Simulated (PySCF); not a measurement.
Molecule: `InChI=1S/CH3P/c1-2/h2H,1H2`.

Bonds (- single, = double, # triple, : aromatic): C1=P2 1.666 Å. C1 carries H3, H4; P2 carries H5. H3 is cis to H5; H4 is trans to H5.

Spin–spin couplings on one PBE0-D3(BJ)/def2-SVP geometry, PySCF, gas phase, non-relativistic, equivalent pairs averaged; isotopes $^{31}$P, $^{13}$C, $^{1}$H; functional B3LYP.

Reference values (Hz): $^{1}J$(P2,C1) = -25.6 (SOPPA(CCSD)/dyall.aae4z+; gas (equilibrium); Rusakov and Rusakova, Molecules 2022, 27, 6145); $^{1}J$(P2,H5) = 131.6 (SOPPA(CCSD)/dyall.aae4z+; gas (equilibrium); Rusakov and Rusakova, Molecules 2022, 27, 6145).

**Question.** How do the couplings (Hz) change with the basis set? Times are CPU seconds on 1 thread of an Arm Neoverse N1, shared host. Far from the basis limit: pcJ-0, def2-TZVP.

**Answer.** 
| basis set | functions | $^{1}J$(P2,C1) | $^{1}J$(P2,H5) | mean abs. error | core-s |
| --- | --- | --- | --- | --- | --- |
| pcJ-0 | 39 | -141.6 | -8.3 | 119.7 | 1.9 |
| def2-TZVP | 86 | -40.0 | 80.2 | 32.9 | 4.2 |
| aug-cc-pVTZ-J | 174 | -56.3 | 85.3 | 38.5 | 9.7 |
| pcJ-2 | 177 | -54.8 | 82.5 | 39.2 | 9.9 |

Errors compare magnitudes, without vibrational corrections, and the largest couplings weigh most in the mean. Closest: def2-TZVP; furthest: pcJ-0.

The Fermi-contact term samples the wavefunction at the nucleus, which is why sets with added tight s functions (names with J) are made for couplings. Agreement of an ordinary basis with the reference is then largely a cancellation of errors.
